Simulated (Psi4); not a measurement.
# O3 (ozone): a chain of runs

Aim: a structure relaxation (CAM-B3LYP-D3(BJ)/6-31+G*), then the harmonic vibrations, then a single-point energy (MP2-F12/cc-pVDZ-F12) of O3 (ozone). 

Program for the calculation: Psi4 1.11.

**Experimental background.**

NIST CCCBDB quotes, for the gas: dipole moment 0.53 D.

The results are compared with them further down.

## Step 1: Starting point

O3: 3 atoms, total charge 0, spin state singlet. SMILES: `O=[O+][O-]`. Geometry: relaxed at PBE0-D4/def2-TZVP. The run starts from this shape.

Bond lengths: O1–O2 1.238 Å, O2–O3 1.238 Å. Angles: O1–O2–O3 118.4°.

## Step 2: A geometry optimisation at CAM-B3LYP-D3(BJ)/6-31+G(d) (density fitting, Cartesian functions) (run 1)

calc.in reads:

```
memory 1600 mb

molecule system {
  O
  O 1 1.237951
  O 2 1.237944 1 118.38229
  units angstrom
  symmetry c1
}

set {
  reference rks
  geom_maxiter 60
}

E = optimize("cam-b3lyp-d3bj2b/6-31+G*")
```

Started as:

```console
$ psi4 -i calc.in -o calc.out -n 1
```

calc.out:

```text
[...]
  Running in c1 symmetry.
[...]
  Nuclear repulsion =   70.641652559742099
[...]
  Multiplicity = 1
[...]
  Nalpha       = 12
  Nbeta        = 12
[...]
    Number of basis functions: 57
[...]
   @DF-RKS iter   1:  -225.19442020112552   -1.55396e-01   1.15393e-02 ADIIS/DIIS
[...]
   @DF-RKS iter   8:  -225.34489106028494   -1.84741e-12   5.77772e-09 DIIS
[...]
    Orbital Energies [Eh]
    ---------------------
    Doubly Occupied:
       1A    -19.552491     2A    -19.364295     3A    -19.364261
       4A     -1.483976     5A     -1.205734     6A     -0.868549
       7A     -0.698510     8A     -0.687519     9A     -0.678512
      10A     -0.438529    11A     -0.431305    12A     -0.421554
[...]
  @DF-RKS Final Energy:  -225.34489106028494
   => Energetics <=
    Nuclear Repulsion Energy =             70.0473125554142229
    One-Electron Energy =                -447.4238511900946946
    Two-Electron Energy =                 170.8863008226262821
    DFT Exchange-Correlation Energy =     -18.8541658631539306
    Empirical Dispersion Energy =          -0.0004873850768483
    VV10 Nonlocal Energy =                  0.0000000000000000
    Total Energy =                       -225.3448910602849367
[...]
 Multipole Moments:
 ------------------------------------------------------------------------------------
     Multipole            Electronic (a.u.)      Nuclear  (a.u.)        Total (a.u.)
 ------------------------------------------------------------------------------------
 L = 1.  Multiply by 2.5417464519 to convert [e a0] to [Debye]
 Dipole X            :         -0.2482397            0.0000000           -0.2482397
 Dipole Y            :         -0.1495939           -0.0000000           -0.1495939
 Dipole Z            :          0.0000000            0.0000000            0.0000000
 Magnitude           :                                                    0.2898298
[...]
  -Total Gradient:
     Atom            X                  Y                   Z
    ------   -----------------  -----------------  -----------------
       1       -0.000001261828     0.000000472355     0.000000000000
       2        0.000000634585     0.000000012277    -0.000000000000
       3       -0.000000502186    -0.000001165304     0.000000000000
[...]
    Final optimized geometry and variables:
    Molecular point group: c1
    Full point group: Cs
    Geometry (in Angstrom), charge = 0, multiplicity = 1:
    O
    O             1    1.249233
    O             2    1.249232      1  117.852336
    Psi4 run time: 0:00:19.22
[...]
```

Standard output:

```text
Optimizer: Optimization complete!
```

It took 21 s on 1 thread of Intel Xeon Platinum 8259CL at 2.50GHz (Skylake/Cascade Lake), shared host; peak memory 0.36 GiB.

Step by step:

```csv
step,energy from the first frame kept (eV),largest force (eV/Å)
0,0.0000,0.8520
1,-0.0082,0.1705
2,-0.0085,0.0405
3,-0.0086,0.0224
4,-0.0086,0.0001
```

After the run. Bond lengths: O1–O2 1.249 Å, O2–O3 1.249 Å. Angles: O1–O2–O3 117.9°.

## Step 3: The harmonic vibrations at CAM-B3LYP-D3(BJ)/6-31+G(d) (density fitting, Cartesian functions) (run 2)

calc.dat reads:

```
memory 1.6 GB

molecule {
  0 1
  O
  O 1 r2
  O 2 r3 1 a3

  r2 = 1.249233
  r3 = 1.249232
  a3 = 117.85238
  symmetry c1
}

set globals {
  basis 6-31+G*
  t 298.15
  rotational_symmetry_number 2
}

result = freq('cam-b3lyp-d3bj2b')
```

Started as:

```console
$ psi4 calc.dat calc.out -n 1
```

calc.out:

```text
[...]
  Running in c1 symmetry.
[...]
  Nuclear repulsion =   70.047319942852567
[...]
  Multiplicity = 1
[...]
  Nalpha       = 12
  Nbeta        = 12
[...]
    Number of basis functions: 57
[...]
   @DF-RKS iter   1:  -225.19159987914489   -2.01091e-01   1.16350e-02 ADIIS/DIIS
[...]
   @DF-RKS iter  11:  -225.34489106822346   -3.01270e-12   3.27997e-09 DIIS
[...]
  @DF-RKS Final Energy:  -225.34489106822346
   => Energetics <=
    Nuclear Repulsion Energy =             70.0473100603567786
    One-Electron Energy =                -447.4238461398122126
    Two-Electron Energy =                 170.8862981969806185
    DFT Exchange-Correlation Energy =     -18.8541658006734281
    Empirical Dispersion Energy =          -0.0004873850752249
    VV10 Nonlocal Energy =                  0.0000000000000000
    Total Energy =                       -225.3448910682234612
[...]
 Multipole Moments:
 ------------------------------------------------------------------------------------
     Multipole            Electronic (a.u.)      Nuclear  (a.u.)        Total (a.u.)
 ------------------------------------------------------------------------------------
 L = 1.  Multiply by 2.5417464519 to convert [e a0] to [Debye]
 Dipole X            :         -0.2482392            0.0000000           -0.2482392
 Dipole Y            :         -0.1495943           -0.0000000           -0.1495943
 Dipole Z            :          0.0003154           -0.0000000            0.0003154
 Magnitude           :                                                    0.2898297
[...]
  -Total Gradient:
     Atom            X                  Y                   Z
    ------   -----------------  -----------------  -----------------
       1       -0.000001338222     0.000000632938     0.000000001162
       2        0.000000807210    -0.000000117698    -0.000000000800
       3       -0.000000598422    -0.000001195952     0.000000001073
[...]
  ==> Harmonic Vibrational Analysis <==
[...]
  Freq [cm^-1]                 762.0302           1320.1765           1324.4632
[...]
  IR activ [km/mol]             6.8159             274.5458             0.0109
[...]
  Total E_0, Enthalpy at 0 [K]                                                         -225.33713011 [Eh]
[...]
  Total H, Enthalpy at  298.15 [K]                                                     -225.33324284 [Eh]
[...]
  Total G, Gibbs energy at  298.15 [K]                                                 -225.36022443 [Eh]
[...]
```

Run time: 51 s. Hardware: 1 thread of Intel Xeon Platinum 8259CL at 2.50GHz (Skylake/Cascade Lake), shared host; peak memory 0.35 GiB.

## Step 4: The energy at MP2-F12/cc-pVDZ-F12 (density fitting, density fitting for correlation) (run 3)

input.inp reads:

```
memory 1.6 GB

molecule m {
  O      0.853276    -0.541966     0.411371
  O     -0.234144    -0.321676    -0.162713
  O     -0.619131     0.863642    -0.248658
}

set globals {
  basis cc-pVDZ-F12
  freeze_core true
}

E, wfn = energy("mp2-f12", return_wfn=True)
```

Started as:

```console
$ psi4 -i input.inp -o input.out -n 1
```

input.out:

```text
[...]
  Running in cs symmetry.
[...]
  Nuclear repulsion =   70.047331519588937
[...]
  Multiplicity = 1
[...]
  Nalpha       = 12
  Nbeta        = 12
[...]
    Number of basis functions: 90
[...]
   @DF-RHF iter   1:  -224.18464441293787   -4.92902e-01   9.76478e-03 DIIS/ADIIS
[...]
   @DF-RHF iter  13:  -224.34417837404794   -1.42109e-12   5.86837e-09 DIIS
[...]
    Orbital Energies [Eh]
    ---------------------
    Doubly Occupied:
       1Ap   -20.926930     2Ap   -20.707799     3Ap   -20.707733
       4Ap    -1.780765     5Ap    -1.452324     6Ap    -1.088070
       7Ap    -0.845753     8Ap    -0.810306     1App   -0.798908
       9Ap    -0.564588    10Ap    -0.549387     2App   -0.491014
[...]
  @DF-RHF Final Energy:  -224.34417837404794
   => Energetics <=
    Nuclear Repulsion Energy =             70.0473315195889370
    One-Electron Energy =                -447.3358676698196632
    Two-Electron Energy =                 152.9443577761827555
    Total Energy =                       -224.3441783740479423
[...]
 Multipole Moments:
 ------------------------------------------------------------------------------------
     Multipole            Electronic (a.u.)      Nuclear  (a.u.)        Total (a.u.)
 ------------------------------------------------------------------------------------
 L = 1.  Multiply by 2.5417464519 to convert [e a0] to [Debye]
 Dipole X            :         -0.2140045            0.0000000           -0.2140045
 Dipole Y            :         -0.2438097            0.0000000           -0.2438097
 Dipole Z            :          0.0000000            0.0000000            0.0000000
 Magnitude           :                                                    0.3244088
[...]
```

Run time: 27 s. Hardware: 1 thread of Intel Xeon Platinum 8259CL at 2.50GHz (Skylake/Cascade Lake), shared host; peak memory 1.4 GiB.

## Step 5: Results

| quantity | value |
| --- | --- |
| run 1, CAM-B3LYP-D3(BJ)/6-31+G*: total energy at the end | -225.34489 Eh |
| run 1, CAM-B3LYP-D3(BJ)/6-31+G*: dipole moment | 0.74 D |
| run 1, CAM-B3LYP-D3(BJ)/6-31+G*: HOMO energy | -11.47 eV |
| run 1, CAM-B3LYP-D3(BJ)/6-31+G*: LUMO energy | -3.96 eV |
| run 1, CAM-B3LYP-D3(BJ)/6-31+G*: HOMO–LUMO gap | 7.51 eV |
| run 1, CAM-B3LYP-D3(BJ)/6-31+G*: dispersion energy | -1.28 kJ/mol |
| run 2, CAM-B3LYP-D3(BJ)/6-31+G*: lowest harmonic wavenumber | 762 cm⁻¹ |
| run 2, CAM-B3LYP-D3(BJ)/6-31+G*: highest harmonic wavenumber | 1324 cm⁻¹ |
| run 2, CAM-B3LYP-D3(BJ)/6-31+G*: zero-point energy | 20.4 kJ/mol |
| run 2, CAM-B3LYP-D3(BJ)/6-31+G*: ideal-gas entropy at 298.15 K (symmetry number 2 as used) | 56.8 cal/(mol K) |
| run 3, MP2-F12/cc-pVDZ-F12: total energy | -225.21808 Eh |
| run 3, MP2-F12/cc-pVDZ-F12: HOMO energy (Hartree–Fock orbitals) | -13.36 eV |
| run 3, MP2-F12/cc-pVDZ-F12: LUMO energy (Hartree–Fock orbitals) | -1.02 eV |
| run 3, MP2-F12/cc-pVDZ-F12: HOMO–LUMO gap (Hartree–Fock orbitals) | 12.34 eV |
| run 3, MP2-F12/cc-pVDZ-F12: correlation energy (3 core orbitals frozen) | -861.1 mEh |

In words: The optimisation (run 1, CAM-B3LYP-D3(BJ)/6-31+G*) took 5 steps and changed the energy by -0.009 eV. All 3 modes (run 2, CAM-B3LYP-D3(BJ)/6-31+G*) are real, so the shape is a minimum at this level. At CAM-B3LYP-D3(BJ)/6-31+G*: Experiment gives 0.53 D for the dipole moment (NIST CCCBDB), so the computed value is 0.21 D (39 %) too high.
